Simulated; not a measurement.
# The sulfur atom (triplet): density functionals in cc-pVQZ

Aim: run the sulfur atom (triplet) with a set of functionals in one basis and compare levels, spin and time.

The runs use an electronic-structure code, Gaussian basis; cc-pVQZ, all electrons in the functionals, frozen cores in the correlation of double hybrids and RPA.

The runs, in order: SPW92, PBE, BLYP, revPBE, r2SCAN, B97M-V, PBE0, B3LYP, r2SCANh, r2SCAN0, BHLYP, CAM-B3LYP, wB97X-V, wB97M-V, HSE06, B2PLYP, PBE-QIDH, RPA-PBE.

## (1) The atom

A free atom, in its lowest state of this spin that the program finds.

1 atom, charge 0, spin multiplicity 3.

No dispersion term is added; B97M-V, wB97X-V, wB97M-V hold VV10 nonlocal correlation. B3LYP takes the VWN-RPA correlation. HSE06 is the plane-wave form.

## (2) SPW92 (unrestricted)

Contents of in.yaml:

```yaml
crystal:
  periodic: [false, false, false]
  atoms:
    - {symbol: S, position_ang: [0.000000, 0.000000, 0.000000]}
basis:
  gaussian: {orbitals: cc-pVQZ}
magnetization: {spin_polarized: true, initial_magnetization: 2}
hamiltonian: {xc: {name: SPW92}}
```

Started as:

```sh
$ dft run in.yaml --threads 1 --pin off --events-out ev --progress --plain --max-ram 2393MiB
```

The log of the run:

```text
Functional definition: SPW92
  name "SPW92"
  cite "Dirac, Proc. Camb. Phil. Soc. 26, 376 (1930) doi:10.1017/S0305004100016108"
  cite "Slater, Phys. Rev. 81, 385 (1951) doi:10.1103/PhysRev.81.385"
  cite "Perdew & Wang, Phys. Rev. B 45, 13244 (1992) doi:10.1103/PhysRevB.45.13244"
  exchange = slater_x
  correlation = pw_c
296 factors; their error is unknown
mean field evaluation 1: about -10795.4435 eV, gradient 5.2e0 eV
mean field evaluation 2: about -10795.3163 eV, gradient 7.1e0 eV
mean field evaluation 4: about -10795.5535 eV, gradient 2.8e0 eV
mean field evaluation 8: about -10795.5982 eV, gradient 2.2e-1 eV
mean field evaluation 16: about -10795.5948 eV, gradient 4.8e-6 eV
mean field evaluation 32: about -10795.3840 eV, gradient 6.0e0 eV
mean field -10795.59482438 eV, -396.7307922790 hartree, gradient 4.7e-6 eV, S^2 2.002342; 3 other end points of the search recorded, 0 dependent functions left out
reference -10795.59484468 eV, -396.7307930251 hartree; 9, 7 occupied and 50, 52 virtual orbitals, 296 factors
Total energy: -10795.59484468 eV, -396.7307930251 hartree
```

Run time: 0.61 s. Hardware: 1 thread of Arm Neoverse V1, shared host.

From the report: ⟨S²⟩ of the determinant 2.002 (pure triplet: 2.00).

## (3) PBE (unrestricted)

in.yaml, as its differences from that of step 2:

```diff
@@ -7,2 +7,3 @@
 magnetization: {spin_polarized: true, initial_magnetization: 2}
-hamiltonian: {xc: {name: SPW92}}
+hamiltonian: {xc: {name: PBE}}
+output: {orbitals: {seedname: orbitals}}
```

Launched as before.

The log of the run:

```text
Functional definition: PBE
  name "PBE"
  cite "Perdew, Burke & Ernzerhof, Phys. Rev. Lett. 77, 3865 (1996) doi:10.1103/PhysRevLett.77.3865"
  parent pbe
  parameter kappa = 0.804
  parameter beta = 0.06672455060314922
  exchange = pbe_x(kappa = kappa, mu = beta*pi^2/3)
  correlation = pbe_c(beta = beta)
296 factors; their error is unknown
mean field evaluation 1: about -10828.5358 eV, gradient 5.3e0 eV
mean field evaluation 2: about -10828.6564 eV, gradient 3.2e0 eV
mean field evaluation 4: about -10828.7103 eV, gradient 8.3e-2 eV
mean field evaluation 8: about -10828.7063 eV, gradient 9.6e-4 eV
mean field evaluation 16: about -10828.7063 eV, gradient 6.5e-3 eV
mean field evaluation 32: about -10828.7061 eV, gradient 2.0e-1 eV
mean field -10828.70631941 eV, -397.9476172774 hartree, gradient 5.5e-5 eV, S^2 2.004109; 3 other end points of the search recorded, 0 dependent functions left out
reference -10828.70634287 eV, -397.9476181397 hartree; 9, 7 occupied and 50, 52 virtual orbitals, 296 factors
Total energy: -10828.70634287 eV, -397.9476181397 hartree
```

Run time: 1 s. Hardware: 1 thread of Arm Neoverse V1, shared host.

From the report: ⟨S²⟩ of the determinant 2.004 (pure triplet: 2.00).

## (4) BLYP (unrestricted)

in.yaml, as its differences from that of step 3:

```diff
@@ -7,3 +7,2 @@
 magnetization: {spin_polarized: true, initial_magnetization: 2}
-hamiltonian: {xc: {name: PBE}}
-output: {orbitals: {seedname: orbitals}}
+hamiltonian: {xc: {name: BLYP}}
```

Same command.

The log of the run:

```text
Functional definition: BLYP
  name "BLYP"
  cite "Becke, Phys. Rev. A 38, 3098 (1988) doi:10.1103/PhysRevA.38.3098"
  cite "Lee, Yang & Parr, Phys. Rev. B 37, 785 (1988) doi:10.1103/PhysRevB.37.785"
  parameter beta = 0.0042
  parameter a = 0.04918
  parameter b = 0.132
  parameter c = 0.2533
  parameter d = 0.349
  exchange = b88_x(beta = beta)
  correlation = lyp_c(a = a, b = b, c = c, d = d)
296 factors; their error is unknown
mean field evaluation 1: about -10833.3721 eV, gradient 5.3e0 eV
mean field evaluation 2: about -10833.4736 eV, gradient 3.8e0 eV
mean field evaluation 4: about -10833.5492 eV, gradient 8.4e-2 eV
mean field evaluation 8: about -10833.5455 eV, gradient 6.9e-4 eV
mean field evaluation 16: about -10833.5455 eV, gradient 6.4e-3 eV
mean field evaluation 32: about -10833.5455 eV, gradient 6.4e-3 eV
mean field -10833.54553272 eV, -398.1254550866 hartree, gradient 6.0e-5 eV, S^2 2.003360; 2 other end points of the search recorded, 0 dependent functions left out
reference -10833.54573104 eV, -398.1254623747 hartree; 9, 7 occupied and 50, 52 virtual orbitals, 296 factors
Total energy: -10833.54573104 eV, -398.1254623747 hartree
```

Wall time 0.91 s (1 thread of Arm Neoverse V1, shared host).

From the report: ⟨S²⟩ of the determinant 2.003 (pure triplet: 2.00).

## (5) revPBE (unrestricted)

in.yaml, as its differences from that of step 4:

```diff
@@ -7,2 +7,2 @@
 magnetization: {spin_polarized: true, initial_magnetization: 2}
-hamiltonian: {xc: {name: BLYP}}
+hamiltonian: {xc: {name: revPBE}}
```

The command is unchanged.

The log of the run:

```text
Functional definition: revPBE
  name "revPBE"
  cite "Zhang & Yang, Phys. Rev. Lett. 80, 890 (1998) doi:10.1103/PhysRevLett.80.890"
  cite "Perdew, Burke & Ernzerhof, Phys. Rev. Lett. 77, 3865 (1996) doi:10.1103/PhysRevLett.77.3865"
  parameter kappa = 1.245
  parameter beta = 0.06672455060314922
  exchange = pbe_x(kappa = kappa, mu = beta*pi^2/3)
  correlation = pbe_c(beta = beta)
296 factors; their error is unknown
mean field evaluation 1: about -10831.3450 eV, gradient 5.2e0 eV
mean field evaluation 2: about -10831.4690 eV, gradient 3.1e0 eV
mean field evaluation 4: about -10831.5177 eV, gradient 8.5e-2 eV
mean field evaluation 8: about -10831.5137 eV, gradient 1.1e-3 eV
mean field evaluation 16: about -10831.5137 eV, gradient 6.7e-3 eV
mean field evaluation 32: about -10831.5134 eV, gradient 2.3e-1 eV
mean field -10831.51374793 eV, -398.0507883728 hartree, gradient 6.2e-5 eV, S^2 2.004627; 3 other end points of the search recorded, 0 dependent functions left out
reference -10831.51377712 eV, -398.0507894455 hartree; 9, 7 occupied and 50, 52 virtual orbitals, 296 factors
Total energy: -10831.51377712 eV, -398.0507894455 hartree
```

It took 1 s on 1 thread of Arm Neoverse V1, shared host.

From the report: ⟨S²⟩ of the determinant 2.005 (pure triplet: 2.00).

## (6) r2SCAN (unrestricted)

in.yaml, as its differences from that of step 5:

```diff
@@ -7,2 +7,2 @@
 magnetization: {spin_polarized: true, initial_magnetization: 2}
-hamiltonian: {xc: {name: revPBE}}
+hamiltonian: {xc: {name: r2SCAN}}
```

Same command.

The log of the run:

```text
Functional definition: r2SCAN
  name "r2SCAN"
  cite "Furness, Kaplan, Ning, Perdew & Sun, J. Phys. Chem. Lett. 11, 8208 (2020) doi:10.1021/acs.jpclett.0c02405"
  cite "Furness, Kaplan, Ning, Perdew & Sun, J. Phys. Chem. Lett. 11, 9248 (2020) doi:10.1021/acs.jpclett.0c03077"
  parent r2scan
  parameter k0 = 0.174
  parameter k1 = 0.065
  parameter a1 = 4.9479
  exchange = r2scan_x(k0 = k0, k1 = k1, a1 = a1)
  correlation = r2scan_c
296 factors; their error is unknown
mean field evaluation 1: about -10832.5107 eV, gradient 5.1e0 eV
mean field evaluation 2: about -10832.6592 eV, gradient 2.2e0 eV
mean field evaluation 4: about -10832.6824 eV, gradient 8.6e-2 eV
mean field evaluation 8: about -10832.6762 eV, gradient 6.4e-4 eV
mean field evaluation 16: about -10832.6759 eV, gradient 1.2e-3 eV
mean field -10832.67624378 eV, -398.0935093071 hartree, gradient 2.1e-5 eV, S^2 2.007537; 1 other end points of the search recorded, 0 dependent functions left out
reference -10832.67625186 eV, -398.0935096040 hartree; 9, 7 occupied and 50, 52 virtual orbitals, 296 factors
Total energy: -10832.67625186 eV, -398.0935096040 hartree
```

It took 1.9 s on 1 thread of Arm Neoverse V1, shared host.

From the report: ⟨S²⟩ of the determinant 2.008 (pure triplet: 2.00).

## (7) B97M-V (unrestricted)

in.yaml, as its differences from that of step 6:

```diff
@@ -7,2 +7,2 @@
 magnetization: {spin_polarized: true, initial_magnetization: 2}
-hamiltonian: {xc: {name: r2SCAN}}
+hamiltonian: {xc: {name: B97M-V}}
```

Launched as before.

The log of the run, cut to the lines that bear on the results:

```text
Functional definition: B97M-V
  name "B97M-V"
  cite "Mardirossian & Head-Gordon, J. Chem. Phys. 142, 074111 (2015) doi:10.1063/1.4907719"
  cite "Becke, J. Chem. Phys. 107, 8554 (1997) doi:10.1063/1.475007"
  cite "Vydrov & Van Voorhis, J. Chem. Phys. 133, 244103 (2010) doi:10.1063/1.3521275"
  # Of w^i u^j: cxij and so on, Table III.
[...]
  gx(w, u) = cx00 + cx01*u + cx02*u^2 + (cx10 + cx11*u)*w
  gss(w, u) = css00 + css02*u^2 + css10*w + (css32*w^3 + css42*w^4)*u^2
  gos(w, u) = cos00 + cos01*u + cos03*u^3 + cos10*w + cos32*w^3*u^2
[...]
      + integral(e_c_pw_mod_opposite_spin*gos(b97_w_opposite, b97_u_opposite)) + vv10(b, c)
296 factors; their error is unknown
[...]
mean field -10830.58091869 eV, -398.0165075305 hartree, gradient 1.0e-5 eV, S^2 2.006210; 3 other end points of the search recorded, 0 dependent functions left out
reference -10830.58095188 eV, -398.0165087502 hartree; 9, 7 occupied and 50, 52 virtual orbitals, 296 factors
Total energy: -10830.58095188 eV, -398.0165087502 hartree
```

It took 3.7 s on 1 thread of Arm Neoverse V1, shared host.

From the report: ⟨S²⟩ of the determinant 2.006 (pure triplet: 2.00).

## (8) PBE0 (unrestricted)

in.yaml, as its differences from that of step 7:

```diff
@@ -7,2 +7,3 @@
 magnetization: {spin_polarized: true, initial_magnetization: 2}
-hamiltonian: {xc: {name: B97M-V}}
+hamiltonian: {xc: {name: PBE0}}
+output: {orbitals: {seedname: orbitals}}
```

Same command.

The log of the run:

```text
Functional definition: PBE0
  name "PBE0"
  cite "Adamo & Barone, J. Chem. Phys. 110, 6158 (1999) doi:10.1063/1.478522"
  cite "Perdew, Burke & Ernzerhof, Phys. Rev. Lett. 77, 3865 (1996) doi:10.1103/PhysRevLett.77.3865"
  parent pbe
  parameter a = 0.25
  parameter kappa = 0.804
  parameter beta = 0.06672455060314922
  exchange = (1 - a)*pbe_x(kappa = kappa, mu = beta*pi^2/3) + a*exact_x
  correlation = pbe_c(beta = beta)
340 factors; their error is unknown
mean field evaluation 1: about -10829.5037 eV, gradient 4.5e0 eV
mean field evaluation 2: about -10829.6208 eV, gradient 1.4e0 eV
mean field evaluation 4: about -10829.6323 eV, gradient 7.1e-2 eV
mean field evaluation 8: about -10829.6816 eV, gradient 2.6e-3 eV
mean field -10829.68156502 eV, -397.9834568926 hartree, gradient 2.8e-5 eV, S^2 2.005290; 0 other end points of the search recorded, 0 dependent functions left out
reference -10829.68158265 eV, -397.9834575406 hartree; 9, 7 occupied and 50, 52 virtual orbitals, 340 factors
Total energy: -10829.68158265 eV, -397.9834575406 hartree
```

Run time: 0.51 s. Hardware: 1 thread of Arm Neoverse V1, shared host.

From the report: ⟨S²⟩ of the determinant 2.005 (pure triplet: 2.00).

## (9) B3LYP (unrestricted)

in.yaml, as its differences from that of step 8:

```diff
@@ -7,3 +7,2 @@
 magnetization: {spin_polarized: true, initial_magnetization: 2}
-hamiltonian: {xc: {name: PBE0}}
-output: {orbitals: {seedname: orbitals}}
+hamiltonian: {xc: {name: B3LYP}}
```

Launched as before.

The log of the run:

```text
Functional definition: B3LYP
  name "B3LYP"
  cite "Stephens, Devlin, Chabalowski & Frisch, J. Phys. Chem. 98, 11623 (1994) doi:10.1021/j100096a001"
  cite "Becke, Phys. Rev. A 38, 3098 (1988) doi:10.1103/PhysRevA.38.3098"
  cite "Lee, Yang & Parr, Phys. Rev. B 37, 785 (1988) doi:10.1103/PhysRevB.37.785"
  cite "Vosko, Wilk & Nusair, Can. J. Phys. 58, 1200 (1980) doi:10.1139/p80-159"
  parameter a0 = 0.2
  parameter ax = 0.72
  parameter ac = 0.81
  exchange = (1 - a0 - ax)*slater_x + ax*b88_x + a0*exact_x
  correlation = (1 - ac)*vwn_rpa_c + ac*lyp_c
337 factors; their error is unknown
mean field evaluation 1: about -10833.8366 eV, gradient 4.5e0 eV
mean field evaluation 2: about -10833.9410 eV, gradient 1.9e0 eV
mean field evaluation 4: about -10833.9598 eV, gradient 7.1e-2 eV
mean field evaluation 8: about -10833.9986 eV, gradient 1.8e-3 eV
mean field -10833.99856302 eV, -398.1421036431 hartree, gradient 1.3e-5 eV, S^2 2.004032; 0 other end points of the search recorded, 0 dependent functions left out
reference -10833.99871110 eV, -398.1421090848 hartree; 9, 7 occupied and 50, 52 virtual orbitals, 337 factors
Total energy: -10833.99871110 eV, -398.1421090848 hartree
```

Run time: 0.54 s. Hardware: 1 thread of Arm Neoverse V1, shared host.

From the report: ⟨S²⟩ of the determinant 2.004 (pure triplet: 2.00).

## (10) r2SCANh (unrestricted)

in.yaml, as its differences from that of step 9:

```diff
@@ -7,2 +7,2 @@
 magnetization: {spin_polarized: true, initial_magnetization: 2}
-hamiltonian: {xc: {name: B3LYP}}
+hamiltonian: {xc: {name: r2SCANh}}
```

Same command.

The log of the run, cut to the lines that bear on the results:

```text
Functional definition: r2SCANh
  name "r2SCANh"
  cite "Bursch, Neugebauer, Ehlert & Grimme, J. Chem. Phys. 156, 134105 (2022) doi:10.1063/5.0086040"
  cite "Furness, Kaplan, Ning, Perdew & Sun, J. Phys. Chem. Lett. 11, 8208 (2020) doi:10.1021/acs.jpclett.0c02405"
  cite "Furness, Kaplan, Ning, Perdew & Sun, J. Phys. Chem. Lett. 11, 9248 (2020) doi:10.1021/acs.jpclett.0c03077"
  parent r2scan
[...]
296 factors; their error is unknown
[...]
mean field -10832.67563357 eV, -398.0934868823 hartree, gradient 1.7e-5 eV, S^2 2.007706; 0 other end points of the search recorded, 0 dependent functions left out
reference -10832.67564096 eV, -398.0934871539 hartree; 9, 7 occupied and 50, 52 virtual orbitals, 296 factors
Total energy: -10832.67564096 eV, -398.0934871539 hartree
```

Run time: 1.3 s. Hardware: 1 thread of Arm Neoverse V1, shared host.

From the report: ⟨S²⟩ of the determinant 2.008 (pure triplet: 2.00).

[end of part 1 of 2]
